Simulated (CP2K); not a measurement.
# C2H2F2 (vinylidene fluoride): B3LYP/6-31G(d) (spherical functions)

Aim: the energy change on altering one bond length of C2H2F2 (vinylidene fluoride) at B3LYP/6-31G* (spherical functions), from 2 runs. 

Program for the calculation: CP2K 2026.2.

**Experimental background.**

NIST CCCBDB quotes, for the gas: dipole moment 1.38 D.

How close the calculation comes is told below.

### Step 1. Starting point

The species is C2H2F2 (6 atoms), meant as a singlet with charge 0. SMILES: `C=C(F)F`. Geometry: relaxed at PBE0-D4/def2-TZVP.

Bond lengths: C1–C2 1.315 Å, C2–F3 1.313 Å, C2–F4 1.313 Å, C1–H5 1.079 Å, C1–H6 1.079 Å. Angles: C1–C2–F3 125.2°, C1–C2–F4 125.2°, F3–C2–F4 109.6°, C2–C1–H5 119.7°, C2–C1–H6 119.7°, H5–C1–H6 120.6°.

### Step 2. A single-point energy at B3LYP/6-31G(d) (spherical functions)

The input, gas.inp:

```
&GLOBAL
 PROJECT gas
 RUN_TYPE ENERGY
 PRINT_LEVEL MEDIUM
&END GLOBAL
&FORCE_EVAL
 METHOD Quickstep
 &DFT
  BASIS_SET_FILE_NAME ./6_31gs.basis
  POTENTIAL_FILE_NAME POTENTIAL
  CHARGE 0
  MULTIPLICITY 1
  &QS
   METHOD GAPW
   EPS_DEFAULT 1.0E-10
  &END QS
  &MGRID
   CUTOFF 280
   REL_CUTOFF 50
   NGRIDS 4
  &END MGRID
  &POISSON
   PERIODIC NONE
   POISSON_SOLVER MULTIPOLE
  &END POISSON
  &SCF
   SCF_GUESS ATOMIC
   EPS_SCF 1.0E-07
   MAX_SCF 80
   ADDED_MOS 10
   &DIAGONALIZATION
    ALGORITHM STANDARD
   &END DIAGONALIZATION
   &MIXING
    METHOD DIRECT_P_MIXING
    ALPHA 0.4
   &END MIXING
  &END SCF
  &XC
   &XC_FUNCTIONAL
    &HYB_GGA_XC_B3LYP
    &END HYB_GGA_XC_B3LYP
   &END XC_FUNCTIONAL
   &HF
    FRACTION 0.2
    &SCREENING
     EPS_SCHWARZ 1.0E-10
     SCREEN_ON_INITIAL_P F
    &END SCREENING
    &INTERACTION_POTENTIAL
     POTENTIAL_TYPE COULOMB
    &END INTERACTION_POTENTIAL
    &MEMORY
     MAX_MEMORY 1050
    &END MEMORY
   &END HF
  &END XC
  &PRINT
   &MOMENTS
    PERIODIC F
    REFERENCE COM
    MAX_MOMENT 1
   &END MOMENTS
   &MO ON
    ENERGIES T
    OCCUPATION_NUMBERS T
    NDIGITS 6
    &EACH
     QS_SCF 0
    &END EACH
    ADD_LAST NUMERIC
   &END MO
   &LOWDIN ON
   &END LOWDIN
   &HIRSHFELD OFF
   &END HIRSHFELD
  &END PRINT
 &END DFT
 &SUBSYS
  &CELL
   ABC [angstrom] 8.7 9.7 10.1
   PERIODIC NONE
  &END CELL
  &COORD
   C      4.177300     5.389650     4.446000
   C      4.398200     4.524050     5.410500
   F      3.838300     4.555050     6.598000
   F      5.212400     3.496550     5.333400
   H      4.687400     5.279250     3.502000
   H      3.487600     6.203450     4.606200
  &END COORD
  &KIND C
   BASIS_SET 6-31Gs
   POTENTIAL ALL
   LEBEDEV_GRID 194
   RADIAL_GRID 100
  &END KIND
  &KIND F
   BASIS_SET 6-31Gs
   POTENTIAL ALL
   LEBEDEV_GRID 194
   RADIAL_GRID 100
  &END KIND
  &KIND H
   BASIS_SET 6-31Gs
   POTENTIAL ALL
   LEBEDEV_GRID 194
   RADIAL_GRID 100
  &END KIND
 &END SUBSYS
&END FORCE_EVAL
```

Started as:

```
$ OMP_NUM_THREADS=1 cp2k.psmp gas.inp > gas.out
```

Standard output:

```text
CP2K| version string:                                       CP2K version 2026.2
[...]
 GLOBAL| Method name                                                        CP2K
[...]
 GLOBAL| Run type                                                         ENERGY
[...]
 DFT| Spin restricted Kohn-Sham (RKS) calculation                            RKS
 DFT| Multiplicity                                                             1
[...]
 DFT| Charge                                                                   0
[...]
 FUNCTIONAL| HYB_GGA_XC_B3LYP:
[...]
 QS| Method:                                                                GAPW
[...]
 QS| Density cutoff [a.u.]:                                                140.0
[...]
 QS| Relative density cutoff [a.u.]:                                        25.0
[...]
                             - Atoms:                                          6
[...]
                             - Spherical basis functions:                     60
[...]
 Number of electrons:                                                         32
[...]
     1 P_Mix/Diag. 0.40E+00    2.2     0.64528931      -277.7473853292 -2.78E+02
[...]
    14 DIIS/Diag.  0.14E-06    1.0     0.00000004      -277.0544178774 -7.39E-13
  *** SCF run converged in    14 steps ***
[...]
  Overlap energy of the core charge distribution:               0.00000931008690
  Self energy of the core charge distribution:               -270.17322052543756
  Core Hamiltonian energy:                                    -22.85077081850043
  Hartree energy:                                              64.13407513261097
  Exchange-correlation energy:                                 -9.44400949398880
  Hartree-Fock Exchange energy:                                -6.24259214362796
[...]
                     Mulliken Population Analysis
 #  Atom  Element  Kind  Atomic population                           Net charge
       1     C        1          6.458657                             -0.458657
       2     C        1          5.359221                              0.640779
       3     F        2          9.259754                             -0.259754
       4     F        2          9.259642                             -0.259642
       5     H        3          0.831408                              0.168592
       6     H        3          0.831318                              0.168682
 # Total charge                             32.000000                  0.000000
[...]
  Dipole moment [Debye]
    X= -0.1597519E+00 Y=  0.6248139E+00 Z= -0.6969300E+00  Total=      0.9495391
 ENERGY| Total FORCE_EVAL ( QS ) energy [hartree]           -277.054417877351057
[...]
```

It took 16 s on 1 thread of Arm Neoverse V1, shared host; peak memory 0.52 GiB.

### Step 3. The distorted shape

The input, run.inp:

```
&GLOBAL
  PROJECT_NAME run
  RUN_TYPE ENERGY
  PRINT_LEVEL MEDIUM
&END

&FORCE_EVAL
  METHOD QUICKSTEP
  &DFT
    BASIS_SET_FILE_NAME ./6_31gs.basis
    POTENTIAL_FILE_NAME POTENTIAL
    &QS
      METHOD GAPW
      EPS_DEFAULT 1.0E-10
    &END
    # plane-wave cutoff in Ry
    &MGRID
      CUTOFF 280
      REL_CUTOFF 50
      NGRIDS 4
    &END
    &POISSON
      PERIODIC NONE
      POISSON_SOLVER MULTIPOLE
    &END
    &SCF
      SCF_GUESS ATOMIC
      EPS_SCF 1.0E-07
      MAX_SCF 100
      ADDED_MOS 10
      &DIAGONALIZATION
        ALGORITHM STANDARD
      &END
      &MIXING
        METHOD DIRECT_P_MIXING
        ALPHA 0.4
      &END
    &END
    # exchange and correlation
    &XC
      &XC_FUNCTIONAL
        &HYB_GGA_XC_B3LYP
        &END
      &END
      &HF
        FRACTION 0.2
        &SCREENING
          EPS_SCHWARZ 1.0E-10
        &END
        &MEMORY
          MAX_MEMORY 1050
        &END
      &END
    &END
    # extra output
    &PRINT
      &MOMENTS
        PERIODIC F
        REFERENCE COM
        MAX_MOMENT 1
      &END
      &MO ON
        ENERGIES T
        OCCUPATION_NUMBERS T
        NDIGITS 6
        &EACH
          QS_SCF 0
        &END
        ADD_LAST NUMERIC
      &END
      &LOWDIN ON
      &END
      &HIRSHFELD OFF
      &END
    &END
  &END
  &SUBSYS
    &CELL
      ABC 8.7 9.7 10.5
      PERIODIC NONE
    &END
    &COORD
      C      0.052064     0.461700    -0.900636
      C      0.272964    -0.403900     0.063864
      F     -0.454900    -0.363600     1.607600
      F      1.087164    -1.431400    -0.013236
      H      0.562164     0.351300    -1.844636
      H     -0.637636     1.275500    -0.740436
    &END
    &TOPOLOGY
      &CENTER_COORDINATES
      &END
    &END
    &KIND C
      BASIS_SET 6-31Gs
      POTENTIAL ALL
      LEBEDEV_GRID 194
      RADIAL_GRID 100
    &END
    &KIND F
      BASIS_SET 6-31Gs
      POTENTIAL ALL
      LEBEDEV_GRID 194
      RADIAL_GRID 100
    &END
    &KIND H
      BASIS_SET 6-31Gs
      POTENTIAL ALL
      LEBEDEV_GRID 194
      RADIAL_GRID 100
    &END
  &END
&END
```

Started as:

```
$ OMP_NUM_THREADS=1 cp2k.psmp run.inp > run.out
```

Standard output:

```text
CP2K| version string:                                       CP2K version 2026.2
[...]
 GLOBAL| Method name                                                        CP2K
[...]
 GLOBAL| Run type                                                         ENERGY
[...]
 DFT| Spin restricted Kohn-Sham (RKS) calculation                            RKS
 DFT| Multiplicity                                                             1
[...]
 DFT| Charge                                                                   0
[...]
 FUNCTIONAL| HYB_GGA_XC_B3LYP:
[...]
 QS| Method:                                                                GAPW
[...]
 QS| Density cutoff [a.u.]:                                                140.0
[...]
 QS| Relative density cutoff [a.u.]:                                        25.0
[...]
                             - Atoms:                                          6
[...]
                             - Spherical basis functions:                     60
[...]
 Number of electrons:                                                         32
[...]
     1 P_Mix/Diag. 0.40E+00    2.1     0.59679171      -277.3703231297 -2.77E+02
[...]
    15 DIIS/Diag.  0.19E-06    1.0     0.00000007      -276.9974682400 -4.55E-13
  *** SCF run converged in    15 steps ***
[...]
  Overlap energy of the core charge distribution:               0.00000927417623
  Self energy of the core charge distribution:               -270.17322052543756
  Core Hamiltonian energy:                                    -23.35462148623141
  Hartree energy:                                              64.72732859734658
  Exchange-correlation energy:                                 -9.37645648979578
  Hartree-Fock Exchange energy:                                -6.20737654490521
[...]
                     Mulliken Population Analysis
 #  Atom  Element  Kind  Atomic population                           Net charge
       1     C        1          6.408205                             -0.408205
       2     C        1          5.421326                              0.578674
       3     F        2          9.342884                             -0.342884
       4     F        2          9.221731                             -0.221731
       5     H        3          0.804016                              0.195984
       6     H        3          0.801838                              0.198162
 # Total charge                             32.000000                 -0.000000
[...]
  Dipole moment [Debye]
    X=  0.4567540E+00 Y=  0.8090130E+00 Z= -0.2363281E+01  Total=      2.5393348
 ENERGY| Total FORCE_EVAL ( QS ) energy [hartree]           -276.997468239996294
[...]
```

It took 17 s on 1 thread of Arm Neoverse V1, shared host; peak memory 0.52 GiB.

### Step 4. Summary of results

At B3LYP/6-31G* (spherical functions):

```
                                                         quantity          value
                                        first shape: total energy  -277.05442 Eh
                                       first shape: dipole moment         0.95 D
                                         first shape: HOMO energy       -7.09 eV
                                         first shape: LUMO energy        0.90 eV
                                       first shape: HOMO–LUMO gap        7.99 eV
                                    distorted shape: total energy  -276.99747 Eh
                                   distorted shape: dipole moment         2.54 D
                                     distorted shape: HOMO energy       -7.91 eV
                                     distorted shape: LUMO energy       -1.10 eV
                                   distorted shape: HOMO–LUMO gap        6.81 eV
energy change with the C2–F3 bond stretched from 1.313 to 1.707 Å       1.550 eV
```

What this shows: With the C2–F3 bond stretched from 1.313 to 1.707 Å the energy rises by 1.55 eV (150 kJ/mol). The first shape isn't relaxed at this level, so the change isn't measured from a minimum. Mulliken charges (first shape) run from -0.46 on C1 to +0.64 on C2. Experiment gives 1.38 D for the dipole moment (NIST CCCBDB), so the computed value is 0.43 D (31 %) too low.
